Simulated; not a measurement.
# AlH₃ (triplet): PBE, r2SCAN, PBE0, B3LYP, wB97M-V, B2PLYP over vertical spin and charge gaps, aug-cc-pVDZ, part 2 of 3

Gaussian basis; aug-cc-pVDZ, all electrons in the functionals, frozen cores in the correlation of double hybrids and RPA.

**14. PBE0, charge 0, quintet**

Contents of in.yaml:

```yaml
crystal:
  periodic: [false, false, false]
  atoms:
    - {symbol: Al, position_ang: [0.000000, 0.074413, -0.095633]}
    - {symbol: H, position_ang: [0.000000, -1.372409, -0.753982]}
    - {symbol: H, position_ang: [0.420650, -0.309773, 1.656991]}
    - {symbol: H, position_ang: [-0.420650, -0.309773, 1.656991]}
basis:
  gaussian: {orbitals: aug-cc-pVDZ}
magnetization: {spin_polarized: true, initial_magnetization: 4}
hamiltonian: {xc: {name: PBE0}}
output: {orbitals: {seedname: orbitals}}
```

Run with:

```
$ dft run in.yaml --threads 1 --pin off --events-out ev --progress --plain --max-ram 3968MiB --backend cpu
```

The log of the run (excerpt; [...] marks lines left out):

```text
Functional definition: PBE0
  name "PBE0"
  cite "Adamo & Barone, J. Chem. Phys. 110, 6158 (1999) doi:10.1063/1.478522"
  cite "Perdew, Burke & Ernzerhof, Phys. Rev. Lett. 77, 3865 (1996) doi:10.1103/PhysRevLett.77.3865"
  parent pbe
[...]
546 factors; their error is unknown
[...]
mean field -6631.79239518 eV, -243.7138753327 hartree, gradient 3.9e-5 eV, S^2 6.000745; 4 other end points of the search recorded, 0 dependent functions left out
reference -6631.79248493 eV, -243.7138786307 hartree; 10, 6 occupied and 44, 48 virtual orbitals, 546 factors
Total energy: -6631.79248493 eV, -243.7138786307 hartree
```

Run time: 1.2 s. Hardware: 1 thread of AMD EPYC 7R13, shared host.

From the report: ⟨S²⟩ of the determinant 6.001 (pure quintet: 6.00).

From charge 0, triplet: +163.2 kcal/mol.

**15. PBE0, charge 1, doublet**

Edit in.yaml of step 14 so:

```diff
@@ -9,3 +9,4 @@
   gaussian: {orbitals: aug-cc-pVDZ}
-magnetization: {spin_polarized: true, initial_magnetization: 4}
+total_charge: 1
+magnetization: {spin_polarized: true, initial_magnetization: 1}
 hamiltonian: {xc: {name: PBE0}}
```

Same command.

The log of the run (excerpt; [...] marks lines left out):

```text
Functional definition: PBE0
  name "PBE0"
  cite "Adamo & Barone, J. Chem. Phys. 110, 6158 (1999) doi:10.1063/1.478522"
  cite "Perdew, Burke & Ernzerhof, Phys. Rev. Lett. 77, 3865 (1996) doi:10.1103/PhysRevLett.77.3865"
  parent pbe
[...]
546 factors; their error is unknown
[...]
mean field -6631.77741121 eV, -243.7133246819 hartree, gradient 3.1e-5 eV, S^2 0.753767; 0 other end points of the search recorded, 0 dependent functions left out
reference -6631.77743819 eV, -243.7133256731 hartree; 8, 7 occupied and 46, 47 virtual orbitals, 546 factors
Total energy: -6631.77743819 eV, -243.7133256731 hartree
```

Wall time 0.84 s (1 thread of AMD EPYC 7R13, shared host).

From the report: ⟨S²⟩ of the determinant 0.754 (pure doublet: 0.75).

From charge 0, triplet: +163.5 kcal/mol.

**16. PBE0, charge 1, quartet**

Edit in.yaml of step 15 so:

```diff
@@ -10,4 +10,4 @@
 total_charge: 1
-magnetization: {spin_polarized: true, initial_magnetization: 1}
+magnetization: {spin_polarized: true, initial_magnetization: 3}
 hamiltonian: {xc: {name: PBE0}}
-output: {orbitals: {seedname: orbitals}}
+output: {forces: true, orbitals: {seedname: orbitals}}
```

The command is unchanged.

The log of the run:

```text
Functional definition: PBE0
  name "PBE0"
  cite "Adamo & Barone, J. Chem. Phys. 110, 6158 (1999) doi:10.1063/1.478522"
  cite "Perdew, Burke & Ernzerhof, Phys. Rev. Lett. 77, 3865 (1996) doi:10.1103/PhysRevLett.77.3865"
  parent pbe
  parameter a = 0.25
  parameter kappa = 0.804
  parameter beta = 0.06672455060314922
  exchange = (1 - a)*pbe_x(kappa = kappa, mu = beta*pi^2/3) + a*exact_x
  correlation = pbe_c(beta = beta)
524 factors; integrals over basis functions are off by at most 5.0e-4 eV
mean field evaluation 1: about -6625.0729 eV, gradient 1.2e1 eV
mean field evaluation 2: about -6625.3489 eV, gradient 1.1e1 eV
mean field evaluation 4: about -6626.9337 eV, gradient 4.1e-1 eV
mean field evaluation 8: about -6626.9393 eV, gradient 3.9e-3 eV
mean field -6626.93930478 eV, -243.5355275500 hartree, gradient 1.8e-5 eV, S^2 3.750628; 0 other end points of the search recorded, 0 dependent functions left out
the calculation of the forces begins
reference -6626.93933434 eV, -243.5355286361 hartree; 9, 6 occupied and 45, 48 virtual orbitals, 524 factors
Total energy: -6626.93933434 eV, -243.5355286361 hartree
Atom 0 at     0.000000     0.074413    -0.095633 Å, force     0.000000     4.081930     1.646348 eV/Å
Atom 1 at     0.000000    -1.372409    -0.753982 Å, force     0.000000    -3.714791    -1.100727 eV/Å
Atom 2 at     0.420650    -0.309773     1.656991 Å, force     0.614629    -0.183570    -0.272811 eV/Å
Atom 3 at    -0.420650    -0.309773     1.656991 Å, force    -0.614629    -0.183570    -0.272811 eV/Å
Dipole moment:     0.000000    -0.345618    -0.012150 e Å
```

Run time: 1.1 s. Hardware: 1 thread of AMD EPYC 7R13, shared host.

From the report: ⟨S²⟩ of the determinant 3.751 (pure quartet: 3.75).

From charge 0, triplet: +275.1 kcal/mol.

**17. B3LYP, charge 0, triplet**

Edit in.yaml of step 16 so:

```diff
@@ -9,5 +9,3 @@
   gaussian: {orbitals: aug-cc-pVDZ}
-total_charge: 1
-magnetization: {spin_polarized: true, initial_magnetization: 3}
-hamiltonian: {xc: {name: PBE0}}
-output: {forces: true, orbitals: {seedname: orbitals}}
+magnetization: {spin_polarized: true, initial_magnetization: 2}
+hamiltonian: {xc: {name: B3LYP}}
```

Launched as before.

The log of the run (excerpt; [...] marks lines left out):

```text
Functional definition: B3LYP
  name "B3LYP"
  cite "Stephens, Devlin, Chabalowski & Frisch, J. Phys. Chem. 98, 11623 (1994) doi:10.1021/j100096a001"
  cite "Becke, Phys. Rev. A 38, 3098 (1988) doi:10.1103/PhysRevA.38.3098"
  cite "Lee, Yang & Parr, Phys. Rev. B 37, 785 (1988) doi:10.1103/PhysRevB.37.785"
  cite "Vosko, Wilk & Nusair, Can. J. Phys. 58, 1200 (1980) doi:10.1139/p80-159"
[...]
541 factors; their error is unknown
[...]
mean field -6642.72282022 eV, -244.1155610440 hartree, gradient 4.4e-5 eV, S^2 2.001955; 0 other end points of the search recorded, 0 dependent functions left out
reference -6642.72306301 eV, -244.1155699663 hartree; 9, 7 occupied and 45, 47 virtual orbitals, 541 factors
Total energy: -6642.72306301 eV, -244.1155699663 hartree
```

It took 1.1 s on 1 thread of AMD EPYC 7R13, shared host.

From the report: ⟨S²⟩ of the determinant 2.002 (pure triplet: 2.00).

**18. B3LYP, charge 0, singlet**

Edit in.yaml of step 17 so:

```diff
@@ -9,3 +9,3 @@
   gaussian: {orbitals: aug-cc-pVDZ}
-magnetization: {spin_polarized: true, initial_magnetization: 2}
+magnetization: {spin_polarized: true, initial_magnetization: 0}
 hamiltonian: {xc: {name: B3LYP}}
```

The command is unchanged.

The log of the run (excerpt; [...] marks lines left out):

```text
Functional definition: B3LYP
  name "B3LYP"
  cite "Stephens, Devlin, Chabalowski & Frisch, J. Phys. Chem. 98, 11623 (1994) doi:10.1021/j100096a001"
  cite "Becke, Phys. Rev. A 38, 3098 (1988) doi:10.1103/PhysRevA.38.3098"
  cite "Lee, Yang & Parr, Phys. Rev. B 37, 785 (1988) doi:10.1103/PhysRevB.37.785"
  cite "Vosko, Wilk & Nusair, Can. J. Phys. 58, 1200 (1980) doi:10.1139/p80-159"
[...]
541 factors; their error is unknown
[...]
mean field -6643.09389080 eV, -244.1291976362 hartree, gradient 2.2e-5 eV, S^2 0.378160; 5 other end points of the search recorded, 0 dependent functions left out
reference -6643.09414691 eV, -244.1292070480 hartree; 8, 8 occupied and 46, 46 virtual orbitals, 541 factors
Total energy: -6643.09414691 eV, -244.1292070480 hartree
```

Run time: 2.4 s. Hardware: 1 thread of AMD EPYC 7R13, shared host.

From the report: ⟨S²⟩ of the determinant 0.378 (pure singlet: 0.00).

From charge 0, triplet: -8.6 kcal/mol.

**19. B3LYP, charge 0, quintet**

Edit in.yaml of step 18 so:

```diff
@@ -9,3 +9,3 @@
   gaussian: {orbitals: aug-cc-pVDZ}
-magnetization: {spin_polarized: true, initial_magnetization: 0}
+magnetization: {spin_polarized: true, initial_magnetization: 4}
 hamiltonian: {xc: {name: B3LYP}}
```

Same command.

The log of the run (excerpt; [...] marks lines left out):

```text
Functional definition: B3LYP
  name "B3LYP"
  cite "Stephens, Devlin, Chabalowski & Frisch, J. Phys. Chem. 98, 11623 (1994) doi:10.1021/j100096a001"
  cite "Becke, Phys. Rev. A 38, 3098 (1988) doi:10.1103/PhysRevA.38.3098"
  cite "Lee, Yang & Parr, Phys. Rev. B 37, 785 (1988) doi:10.1103/PhysRevB.37.785"
  cite "Vosko, Wilk & Nusair, Can. J. Phys. 58, 1200 (1980) doi:10.1139/p80-159"
[...]
541 factors; their error is unknown
[...]
mean field -6635.29648059 eV, -243.8426480963 hartree, gradient 2.0e-5 eV, S^2 6.000732; 4 other end points of the search recorded, 0 dependent functions left out
reference -6635.29683302 eV, -243.8426610478 hartree; 10, 6 occupied and 44, 48 virtual orbitals, 541 factors
Total energy: -6635.29683302 eV, -243.8426610478 hartree
```

It took 1.2 s on 1 thread of AMD EPYC 7R13, shared host.

From the report: ⟨S²⟩ of the determinant 6.001 (pure quintet: 6.00).

From charge 0, triplet: +171.3 kcal/mol.

**20. B3LYP, charge 1, doublet**

Edit in.yaml of step 19 so:

```diff
@@ -9,3 +9,4 @@
   gaussian: {orbitals: aug-cc-pVDZ}
-magnetization: {spin_polarized: true, initial_magnetization: 4}
+total_charge: 1
+magnetization: {spin_polarized: true, initial_magnetization: 1}
 hamiltonian: {xc: {name: B3LYP}}
```

The command is unchanged.

The log of the run (excerpt; [...] marks lines left out):

```text
Functional definition: B3LYP
  name "B3LYP"
  cite "Stephens, Devlin, Chabalowski & Frisch, J. Phys. Chem. 98, 11623 (1994) doi:10.1021/j100096a001"
  cite "Becke, Phys. Rev. A 38, 3098 (1988) doi:10.1103/PhysRevA.38.3098"
  cite "Lee, Yang & Parr, Phys. Rev. B 37, 785 (1988) doi:10.1103/PhysRevB.37.785"
  cite "Vosko, Wilk & Nusair, Can. J. Phys. 58, 1200 (1980) doi:10.1139/p80-159"
[...]
541 factors; their error is unknown
[...]
mean field -6635.71989533 eV, -243.8582083009 hartree, gradient 2.5e-5 eV, S^2 0.753792; 0 other end points of the search recorded, 0 dependent functions left out
reference -6635.72010715 eV, -243.8582160850 hartree; 8, 7 occupied and 46, 47 virtual orbitals, 541 factors
Total energy: -6635.72010715 eV, -243.8582160850 hartree
```

Wall time 1.1 s (1 thread of AMD EPYC 7R13, shared host).

From the report: ⟨S²⟩ of the determinant 0.754 (pure doublet: 0.75).

From charge 0, triplet: +161.5 kcal/mol.

**21. B3LYP, charge 1, quartet**

Edit in.yaml of step 20 so:

```diff
@@ -10,3 +10,3 @@
 total_charge: 1
-magnetization: {spin_polarized: true, initial_magnetization: 1}
+magnetization: {spin_polarized: true, initial_magnetization: 3}
 hamiltonian: {xc: {name: B3LYP}}
```

Same command.

The log of the run (excerpt; [...] marks lines left out):

```text
Functional definition: B3LYP
  name "B3LYP"
  cite "Stephens, Devlin, Chabalowski & Frisch, J. Phys. Chem. 98, 11623 (1994) doi:10.1021/j100096a001"
  cite "Becke, Phys. Rev. A 38, 3098 (1988) doi:10.1103/PhysRevA.38.3098"
  cite "Lee, Yang & Parr, Phys. Rev. B 37, 785 (1988) doi:10.1103/PhysRevB.37.785"
  cite "Vosko, Wilk & Nusair, Can. J. Phys. 58, 1200 (1980) doi:10.1139/p80-159"
[...]
541 factors; their error is unknown
[...]
mean field -6630.57708431 eV, -243.6692134820 hartree, gradient 4.8e-6 eV, S^2 3.750772; 0 other end points of the search recorded, 0 dependent functions left out
reference -6630.57729711 eV, -243.6692213023 hartree; 9, 6 occupied and 45, 48 virtual orbitals, 541 factors
Total energy: -6630.57729711 eV, -243.6692213023 hartree
```

It took 1 s on 1 thread of AMD EPYC 7R13, shared host.

From the report: ⟨S²⟩ of the determinant 3.751 (pure quartet: 3.75).

From charge 0, triplet: +280.1 kcal/mol.

**22. wB97M-V, charge 0, triplet**

Edit in.yaml of step 21 so:

```diff
@@ -9,4 +9,4 @@
   gaussian: {orbitals: aug-cc-pVDZ}
-total_charge: 1
-magnetization: {spin_polarized: true, initial_magnetization: 3}
-hamiltonian: {xc: {name: B3LYP}}
+magnetization: {spin_polarized: true, initial_magnetization: 2}
+hamiltonian: {xc: {name: wB97M-V}}
+output: {orbitals: {seedname: orbitals}}
```

Same command.

The log of the run (excerpt; [...] marks lines left out):

```text
Functional definition: wB97M-V
  name "wB97M-V"
  cite "Mardirossian & Head-Gordon, J. Chem. Phys. 144, 214110 (2016) doi:10.1063/1.4952647"
  cite "Becke, J. Chem. Phys. 107, 8554 (1997) doi:10.1063/1.475007"
  cite "Vydrov & Van Voorhis, J. Chem. Phys. 133, 244103 (2010) doi:10.1063/1.3521275"
  # Of w^i u^j: cxij and so on, Table III.
[...]
  gx(w, u) = 1 - cx + cx01*u + cx10*w
[...]
      + integral(e_c_pw_mod_opposite_spin*gos(b97_w_opposite, b97_u_opposite)) + vv10(b, c)
533 factors; their error is unknown
247 factors; integrals over basis functions are off by at most 6.8e-6 eV
[...]
mean field -6640.90286716 eV, -244.0486790026 hartree, gradient 3.1e-5 eV, S^2 2.001235; 0 other end points of the search recorded, 0 dependent functions left out
reference -6640.90293013 eV, -244.0486813166 hartree; 9, 7 occupied and 45, 47 virtual orbitals, 533 factors
Total energy: -6640.90293013 eV, -244.0486813166 hartree
```

It took 3.1 s on 1 thread of AMD EPYC 7R13, shared host.

From the report: ⟨S²⟩ of the determinant 2.001 (pure triplet: 2.00).

**23. wB97M-V, charge 0, singlet**

Edit in.yaml of step 22 so:

```diff
@@ -9,4 +9,4 @@
   gaussian: {orbitals: aug-cc-pVDZ}
-magnetization: {spin_polarized: true, initial_magnetization: 2}
+magnetization: {spin_polarized: true, initial_magnetization: 0}
 hamiltonian: {xc: {name: wB97M-V}}
-output: {orbitals: {seedname: orbitals}}
+output: {forces: true, orbitals: {seedname: orbitals}}
```

The command is unchanged.

The log of the run (excerpt; [...] marks lines left out):

```text
Functional definition: wB97M-V
  name "wB97M-V"
  cite "Mardirossian & Head-Gordon, J. Chem. Phys. 144, 214110 (2016) doi:10.1063/1.4952647"
  cite "Becke, J. Chem. Phys. 107, 8554 (1997) doi:10.1063/1.475007"
  cite "Vydrov & Van Voorhis, J. Chem. Phys. 133, 244103 (2010) doi:10.1063/1.3521275"
  # Of w^i u^j: cxij and so on, Table III.
[...]
  gx(w, u) = 1 - cx + cx01*u + cx10*w
[...]
Total energy: -6641.39743234 eV, -244.0668539377 hartree
Atom 0 at     0.000000     0.074413    -0.095633 Å, force    -0.000000     2.303831    -3.001881 eV/Å
Atom 1 at     0.000000    -1.372409    -0.753982 Å, force     0.000000    -1.005692     0.432669 eV/Å
Atom 2 at     0.420650    -0.309773     1.656991 Å, force    -2.355749    -0.649069     1.284606 eV/Å
Atom 3 at    -0.420650    -0.309773     1.656991 Å, force     2.355749    -0.649069     1.284606 eV/Å
Dipole moment:    -0.000000    -0.203021     0.514937 e Å
```

Wall time 5.5 s (1 thread of AMD EPYC 7R13, shared host).

From the report: ⟨S²⟩ of the determinant 0.000 (pure singlet: 0.00).

From charge 0, triplet: -11.4 kcal/mol.

**24. wB97M-V, charge 0, quintet**

Edit in.yaml of step 23 so:

```diff
@@ -9,4 +9,4 @@
   gaussian: {orbitals: aug-cc-pVDZ}
-magnetization: {spin_polarized: true, initial_magnetization: 0}
+magnetization: {spin_polarized: true, initial_magnetization: 4}
 hamiltonian: {xc: {name: wB97M-V}}
-output: {forces: true, orbitals: {seedname: orbitals}}
+output: {orbitals: {seedname: orbitals}}
```

The command is unchanged.

The log of the run (excerpt; [...] marks lines left out):

```text
Functional definition: wB97M-V
  name "wB97M-V"
  cite "Mardirossian & Head-Gordon, J. Chem. Phys. 144, 214110 (2016) doi:10.1063/1.4952647"
  cite "Becke, J. Chem. Phys. 107, 8554 (1997) doi:10.1063/1.475007"
  cite "Vydrov & Van Voorhis, J. Chem. Phys. 133, 244103 (2010) doi:10.1063/1.3521275"
  # Of w^i u^j: cxij and so on, Table III.
[...]
  gx(w, u) = 1 - cx + cx01*u + cx10*w
[...]
      + integral(e_c_pw_mod_opposite_spin*gos(b97_w_opposite, b97_u_opposite)) + vv10(b, c)
533 factors; their error is unknown
247 factors; integrals over basis functions are off by at most 6.8e-6 eV
[...]
mean field -6633.35948890 eV, -243.7714649644 hartree, gradient 5.5e-5 eV, S^2 6.000416; 5 other end points of the search recorded, 0 dependent functions left out
reference -6633.35957386 eV, -243.7714680867 hartree; 10, 6 occupied and 44, 48 virtual orbitals, 533 factors
Total energy: -6633.35957386 eV, -243.7714680867 hartree
```

Wall time 5.5 s (1 thread of AMD EPYC 7R13, shared host).

From the report: ⟨S²⟩ of the determinant 6.000 (pure quintet: 6.00).

From charge 0, triplet: +174.0 kcal/mol.

**25. wB97M-V, charge 1, doublet**

Edit in.yaml of step 24 so:

```diff
@@ -9,3 +9,4 @@
   gaussian: {orbitals: aug-cc-pVDZ}
-magnetization: {spin_polarized: true, initial_magnetization: 4}
+total_charge: 1
+magnetization: {spin_polarized: true, initial_magnetization: 1}
 hamiltonian: {xc: {name: wB97M-V}}
```

The command is unchanged.

The log of the run (excerpt; [...] marks lines left out):

```text
Functional definition: wB97M-V
  name "wB97M-V"
  cite "Mardirossian & Head-Gordon, J. Chem. Phys. 144, 214110 (2016) doi:10.1063/1.4952647"
  cite "Becke, J. Chem. Phys. 107, 8554 (1997) doi:10.1063/1.475007"
  cite "Vydrov & Van Voorhis, J. Chem. Phys. 133, 244103 (2010) doi:10.1063/1.3521275"
  # Of w^i u^j: cxij and so on, Table III.
[...]
  gx(w, u) = 1 - cx + cx01*u + cx10*w
[...]
      + integral(e_c_pw_mod_opposite_spin*gos(b97_w_opposite, b97_u_opposite)) + vv10(b, c)
533 factors; their error is unknown
247 factors; integrals over basis functions are off by at most 6.8e-6 eV
[...]
mean field -6634.08728162 eV, -243.7982108535 hartree, gradient 7.2e-5 eV, S^2 0.753080; 0 other end points of the search recorded, 0 dependent functions left out
reference -6634.08731917 eV, -243.7982122334 hartree; 8, 7 occupied and 46, 47 virtual orbitals, 533 factors
Total energy: -6634.08731917 eV, -243.7982122334 hartree
```

Wall time 3 s (1 thread of AMD EPYC 7R13, shared host).

From the report: ⟨S²⟩ of the determinant 0.753 (pure doublet: 0.75).

From charge 0, triplet: +157.2 kcal/mol.

**26. wB97M-V, charge 1, quartet**

Edit in.yaml of step 25 so:

```diff
@@ -10,4 +10,4 @@
 total_charge: 1
-magnetization: {spin_polarized: true, initial_magnetization: 1}
+magnetization: {spin_polarized: true, initial_magnetization: 3}
 hamiltonian: {xc: {name: wB97M-V}}
-output: {orbitals: {seedname: orbitals}}
+output: {forces: true, orbitals: {seedname: orbitals}}
```

Same command.

The log of the run:

```text
Functional definition: wB97M-V
  name "wB97M-V"
  cite "Mardirossian & Head-Gordon, J. Chem. Phys. 144, 214110 (2016) doi:10.1063/1.4952647"
  cite "Becke, J. Chem. Phys. 107, 8554 (1997) doi:10.1063/1.475007"
  cite "Vydrov & Van Voorhis, J. Chem. Phys. 133, 244103 (2010) doi:10.1063/1.3521275"
  # Of w^i u^j: cxij and so on, Table III.
  parameter omega = 0.3/bohr
  parameter cx = 0.15
  parameter cx01 = 1.007
  parameter cx10 = 0.259
  parameter css00 = 0.443
  parameter css04 = -1.437
  parameter css10 = -4.535
  parameter css20 = -3.390
  parameter css43 = 4.278
  parameter cos00 = 1.000
  parameter cos10 = 1.358
  parameter cos20 = 2.924
  parameter cos21 = -8.812
  parameter cos60 = -1.390
  parameter cos61 = 9.142
  parameter b = 6.0
  parameter c = 0.01
  gx(w, u) = 1 - cx + cx01*u + cx10*w
  gss(w, u) = css00 + css04*u^4 + css10*w + css20*w^2 + css43*w^4*u^3
  gos(w, u) = cos00 + cos10*w + (cos20 + cos21*u)*w^2 + (cos60 + cos61*u)*w^6
  exchange = spin_sum(e_x_unif_sr(omega)*gx(b97_w, b97_u_x)) + cx*exact_x_sr(omega) + exact_x_lr(omega)
  correlation = spin_sum(e_c_pw_mod_same_spin*gss(b97_w, b97_u_same))
      + integral(e_c_pw_mod_opposite_spin*gos(b97_w_opposite, b97_u_opposite)) + vv10(b, c)
524 factors; integrals over basis functions are off by at most 5.0e-4 eV
247 factors; integrals over basis functions are off by at most 6.8e-6 eV
mean field evaluation 1: about -6627.1674 eV, gradient 1.1e1 eV
mean field evaluation 2: about -6628.4242 eV, gradient 4.1e0 eV
mean field evaluation 4: about -6628.7357 eV, gradient 7.2e-1 eV
mean field evaluation 8: about -6628.7662 eV, gradient 9.9e-3 eV
mean field evaluation 16: about -6628.7662 eV, gradient 3.6e-5 eV
mean field -6628.76621421 eV, -243.6026652330 hartree, gradient 3.6e-5 eV, S^2 3.750415; 0 other end points of the search recorded, 0 dependent functions left out
the calculation of the forces begins
reference -6628.76625182 eV, -243.6026666152 hartree; 9, 6 occupied and 45, 48 virtual orbitals, 524 factors
Total energy: -6628.76625182 eV, -243.6026666152 hartree
Atom 0 at     0.000000     0.074413    -0.095633 Å, force    -0.000000     4.215330     1.817469 eV/Å
Atom 1 at     0.000000    -1.372409    -0.753982 Å, force     0.000000    -3.850191    -1.126035 eV/Å
Atom 2 at     0.420650    -0.309773     1.656991 Å, force     0.739088    -0.182569    -0.345717 eV/Å
Atom 3 at    -0.420650    -0.309773     1.656991 Å, force    -0.739088    -0.182569    -0.345717 eV/Å
Dipole moment:     0.000000    -0.315982    -0.024758 e Å
```

It took 3.4 s on 1 thread of AMD EPYC 7R13, shared host.

From the report: ⟨S²⟩ of the determinant 3.750 (pure quartet: 3.75).

From charge 0, triplet: +279.9 kcal/mol.

**27. B2PLYP, charge 0, triplet**

Edit in.yaml of step 26 so:

```diff
@@ -9,5 +9,4 @@
   gaussian: {orbitals: aug-cc-pVDZ}
-total_charge: 1
-magnetization: {spin_polarized: true, initial_magnetization: 3}
-hamiltonian: {xc: {name: wB97M-V}}
-output: {forces: true, orbitals: {seedname: orbitals}}
+magnetization: {spin_polarized: true, initial_magnetization: 2}
+hamiltonian: {xc: {name: B2PLYP}}
+correlation: {electrons: outside_noble_gas}
```

Same command.

The log of the run (excerpt; [...] marks lines left out):

```text
Functional definition: B2PLYP
  name "B2PLYP"
  cite "Grimme, J. Chem. Phys. 124, 034108 (2006) doi:10.1063/1.2148954"
  cite "Becke, Phys. Rev. A 38, 3098 (1988) doi:10.1103/PhysRevA.38.3098"
  cite "Lee, Yang & Parr, Phys. Rev. B 37, 785 (1988) doi:10.1103/PhysRevB.37.785"
[...]
524 factors; integrals over basis functions are off by at most 5.0e-4 eV
[...]
mean field -6637.81923714 eV, -243.9353576894 hartree, gradient 1.1e-6 eV, S^2 2.003184; 0 other end points of the search recorded, 0 dependent functions left out
5 core orbitals not correlated: weight in the atoms' cores, before any rotation towards them, 1.000 or more for the frozen orbitals, at most 0.000 for the correlated occupied ones
reference -6637.81938608 eV, -243.9353631628 hartree; 4, 2 occupied and 45, 47 virtual orbitals, 524 factors
second order -2.50674074 eV of doubles, -0.00000000 eV of singles
Total energy: -6638.49620608 eV, -243.9602358390 hartree
```

Run time: 1.3 s. Hardware: 1 thread of AMD EPYC 7R13, shared host.

From the report: ⟨S²⟩ of the determinant 2.003 (pure triplet: 2.00).

(Continued in part 3 of 3.)
